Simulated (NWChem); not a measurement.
# C3H6O (propylene oxide): B3LYP/def2-TZVP

Aim: the charge distribution of C3H6O (propylene oxide). 

The calculation is run with NWChem 7.3.0.

## 1. The structure to begin with

The species is C3H6O (10 atoms), meant as a singlet with charge 0. SMILES: `CC1CO1`. The shape is that of a PBE0-D4/def2-TZVP optimisation.

Bond lengths: C1–C2 1.495 Å, C2–C3 1.459 Å, C2–O4 1.420 Å, C3–O4 1.418 Å, C1–H5 1.091 Å, C1–H6 1.093 Å, C1–H7 1.093 Å, C2–H8 1.090 Å, C3–H9 1.088 Å, C3–H10 1.087 Å. Some angles: C1–C2–C3 122.2°, C1–C2–O4 116.7°, C3–C2–O4 59.0°, C2–C3–O4 59.1°, C2–O4–C3 61.9°, C1–C2–H8 115.7°, C3–C2–H8 117.1°, O4–C2–H8 113.3°, C2–C1–H5 110.5°, C2–C1–H6 110.6°.

## 2. The charge distribution at B3LYP/def2-TZVP

mymol.nw

```
start mymol
title "C3H6O B3LYP"
memory 2200 mb
charge 0

geometry units angstroms noautosym nocenter noautoz
   C      0.210800     0.403200    -1.162600
   C      0.448800    -0.233800     0.169000
   C     -0.546800    -0.202400     1.234900
   O     -0.330600    -1.380700     0.475800
   H     -0.858600     0.462700    -1.372600
   H      0.629100     1.412900    -1.185300
   H      0.685000    -0.176600    -1.958300
   H      1.492600    -0.328400     0.468200
   H     -1.496300     0.297800     1.056000
   H     -0.234000    -0.254600     2.274900
end

basis spherical bse
   * library def2-TZVP
end

dft
   xc b3lyp
   grid fine
   convergence energy 1e-08
   iterations 100
   mulliken
   noprint "final vectors analysis"
end

property
   dipole
   quadrupole
   mulliken
end

task dft property
```

Run with:

```console
$ nwchem mymol.nw > mymol.out
```

What values should one expect? Wanted: total energy; dipole moment.

**Answer.** As computed:

Level: B3LYP/def2-TZVP.

| quantity | value |
| --- | --- |
| total energy | -193.18973 Eh |
| dipole moment | 1.93 D |

**Reading.** The measured dipole moment is 2.01 D (NIST CCCBDB); the computed value is 0.08 D (4 %) too low.

**Sources of the measured values.**

NIST CCCBDB quotes, for the gas: dipole moment 2.01 D.

The NWChem run behind this (10 atoms in its input) took 56 s on one thread of Intel Xeon Platinum 8488C (Sapphire Rapids). The host was shared with other jobs.
